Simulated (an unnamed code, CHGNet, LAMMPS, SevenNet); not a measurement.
**Elastic constant C33 of hcp Ti: levels of theory against measurement**

Reference value: 191 GPa (measured, 4 K, not corrected to a static lattice; as tabulated in Ferrari et al. (2019), arXiv:1905.01197).

| level (code) | value (GPa) | cell (Å³/atom) |
|---|---|---|
| Lennard-Jones jacobson2022 (LAMMPS) | 723 | 17.78 |
| CHGNet-r²SCAN (CHGNet) | 139 | 17.38 |
| SevenNet-0 (SevenNet) | 114 | 17.41 |
| LDA (unnamed code) | … | 16.10 |
| PBE (unnamed code) | 189 | 17.39 |
| PBEsol (unnamed code) | 198 | 16.73 |
| r²SCAN (unnamed code) | 191 | 17.31 |
| HSE06 (unnamed code) | … | 17.19 |

Problem. Fill in the missing entries.

Solution. 
- LDA (unnamed code), value (GPa): 208
- HSE06 (unnamed code), value (GPa): 234

Differences against the reference: Lennard-Jones jacobson2022 +279 %, CHGNet-r²SCAN -27 %, SevenNet-0 -40 %, LDA +8.9 %, PBE -1.0 %, PBEsol +3.7 %, r²SCAN 0.0 %, HSE06 +23 %.

Leaving aside Lennard-Jones jacobson2022, which can be fitted to such values or carry a doubt: Nearest, and too close to rank with a margin of 3.3 % (twice that across the reference) picked here for doubts on the reference and the settings, and for temperature and zero-point motion: r²SCAN (0.0 %), PBE (-1.0 %). SevenNet-0 (-40 %) lies farthest from it. Within 10 %: LDA, PBE, PBEsol, r²SCAN.

The measured value isn't corrected to a static lattice, so vibrations enter the comparison.  HSE06: hybrids on metals are sensitive to the k mesh. Each level is taken at its own relaxed cell. Cutoffs and k meshes differ between the levels. The unnamed code's density-functional and Hartree–Fock values are scalar-relativistic unless marked +SOC, with PAW data made under PBE.

Empirical potentials (Lennard-Jones jacobson2022) are fitted to chosen data, which need not cover the solid at hand: agreement can be built in, and what lay outside the fit can be far off. Machine-learned potentials (CHGNet-r²SCAN, SevenNet-0) are trained on DFT data, which may include these solids.

Differences are worked out from the printed values.
